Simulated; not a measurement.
KCl (rock salt, Fm-3m), PBEsol (plane waves, PAW), all energies at zero smearing, with the estimated change up to a 700 eV cutoff added, with one set of potentials and settings (totals compare only within such a set). Cell of 2 atoms (1 K, 1 Cl): -2580.741 eV.

```csv
element,reference phase,E (eV/atom)
K,"Im-3m, 1 atoms in the cell",-1516.0300
Cl,"Cmce, 4 atoms in the cell",-1060.8120
```

Formation energy per atom, worked out: (-2580.741 − 1×(-1516.0300) − 1×(-1060.8120))/2 = -1.950 eV/atom (-188 kJ per mol of atoms), at 0 K, without zero-point energy or fitted corrections.

Measured, for comparison: ΔH_f (eV/atom) -2.26 [room temperature; 298 K; as given in arXiv:1811.08952] against -1.95. The calculation is for a static lattice.

The cell was relaxed with PBEsol under the symmetry of its start. The references are the lowest solids computed at this level, not always the standard phases (solids in place of the gases).

Potentials: the later of the program's two PAW sets.
